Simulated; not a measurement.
**AlH₃ (triplet): trial inputs and their diagnosis at distance Al1–H3 = 1.843 Å**

3 inputs are run for AlH₃ (triplet) as typed; the log has to tell whether the result can be used and what must change.

Computed with an electronic-structure code, Gaussian basis. Level: the settings change from run to run.

14 further runs of the same task are left out: 1 for a mislabelled method, 8 that didn't finish, 5 set aside as unsound or not needed.

**1. The system**

The geometry derives from a PBE0/def2-TZVP stationary point (not a proven minimum). One bond is set to the value named and the two fragments are kept rigid.

4 atoms, charge 0, spin multiplicity 3.

Atoms are counted from 1 here; the program's logs count them from 0.

Bond lengths: Al1–H2 1.590 Å, Al1–H3 1.843 Å, Al1–H4 1.843 Å, H3–H4 0.841 Å. Angles: H2–Al1–H3 101.8°, H2–Al1–H4 101.8°, H3–Al1–H4 26.4°, Al1–H3–H4 76.8°, Al1–H4–H3 76.8°.

**2. Attempt 1**

Input file in.yaml:

```yaml
crystal:
  periodic: [false, false, false]
  atoms:
    - {symbol: Al, position_ang: [0.000000, 0.074413, -0.095633]}
    - {symbol: H, position_ang: [0.000000, -1.372409, -0.753982]}
    - {symbol: H, position_ang: [0.420650, -0.309773, 1.656991]}
    - {symbol: H, position_ang: [-0.420650, -0.309773, 1.656991]}
basis:
  gaussian: {orbitals: cc-pVDZ, point_charges: [{charge: 0.50, position_ang: [3.060, -0.780, 0.879]}]}
correlation: {method: sc_nevpt2, electrons: outside_noble_gas, active_space: {window: {electrons: 4, orbitals: 4}}}
magnetization: {spin_polarized: true, initial_magnetization: 2}
```

Command:

```console
> dft run in.yaml --threads 1 --pin off --events-out ev --progress --plain --max-ram 2393MiB
```

Output:

```text
Error: invalid value for `correlation.active_space`: it starts from restricted Hartree–Fock orbitals; set hamiltonian.xc: hf without magnetization.spin_polarized
```

Run time: 0.03 s. Hardware: 1 thread of Arm Neoverse V2, shared host.

**Diagnosis.** The run was refused. An active space is asked on unrestricted orbitals. Fix: drop spin_polarized: true.

**3. Attempt 2**

Input file in.yaml:

```yaml
crystal:
  periodic: [false, false, false]
  atoms:
    - {symbol: Al, position_ang: [0.000000, 0.074413, -0.095633]}
    - {symbol: H, position_ang: [0.000000, -1.372409, -0.753982]}
    - {symbol: H, position_ang: [0.420650, -0.309773, 1.656991]}
    - {symbol: H, position_ang: [-0.420650, -0.309773, 1.656991]}
basis:
  gaussian: {orbitals: "6-31G*"}
magnetization: {spin_polarized: false, initial_magnetization: 2}
correlation: {method: ccsd_t, frozen_orbitals: {Al: 9}}
scf: {lower_state_search: off}
```

Same command.

Output:

```text
Functional definition: HF
  name "HF"
  cite "Fock, Z. Phys. 61, 126 (1930) doi:10.1007/BF01340294"
  parent pbe
  exchange = exact_x
  correlation = 0
these checks for a lower state are left out or cut short: stability, starts, cluster_reference, orbital_swaps, neighbouring_geometries, increment
Error: "frozen_orbitals" has no count for H
```

Run time: 0.03 s. Hardware: 1 thread of Arm Neoverse V2, shared host.

Diagnosis: The run was refused. The frozen-orbital counts are incomplete or too large. Fix: leave frozen_orbitals out, or give each element a count that its core has.

**4. Attempt 3**

Input file in.yaml:

```yaml
crystal:
  periodic: [false, false, false]
  atoms:
    - {symbol: Al, position_ang: [0.000000, 0.074413, -0.095633]}
    - {symbol: H, position_ang: [0.000000, -1.372409, -0.753982]}
    - {symbol: H, position_ang: [0.420650, -0.309773, 1.656991]}
    - {symbol: H, position_ang: [-0.420650, -0.309773, 1.656991]}
basis:
  gaussian: {orbitals: cc-pVDZ}
magnetization: {spin_polarized: false, initial_magnetization: 3}
hamiltonian: {xc: hf}
scf: {lower_state_search: full}
output: {forces: true, orbitals: {seedname: orbitals}}
```

Launched as before.

Output:

```text
Error: a molecule whose nuclei and cores have a total charge of 16 cannot have a net charge of 0 together with 3 unpaired electrons
```

Run time: 0.03 s. Hardware: 1 thread of Arm Neoverse V2, shared host.

**Diagnosis.** The run was refused. The number of unpaired electrons doesn't fit the electron count. Cure: make charge and initial_magnetization agree.

**5. Summary**

| attempt | level | ended | cause | time |
| --- | --- | --- | --- | --- |
| 1 | NEVPT2(4,4)/cc-pVDZ | refused | an active space is asked on unrestricted orbitals | 0.03 s |
| 2 | CCSD(T) on ROHF/6-31G* | refused | the frozen-orbital counts are incomplete or too large | 0.03 s |
| 3 | HF/cc-pVDZ | refused | the number of unpaired electrons doesn't fit the electron count | 0.03 s |

3 refused.
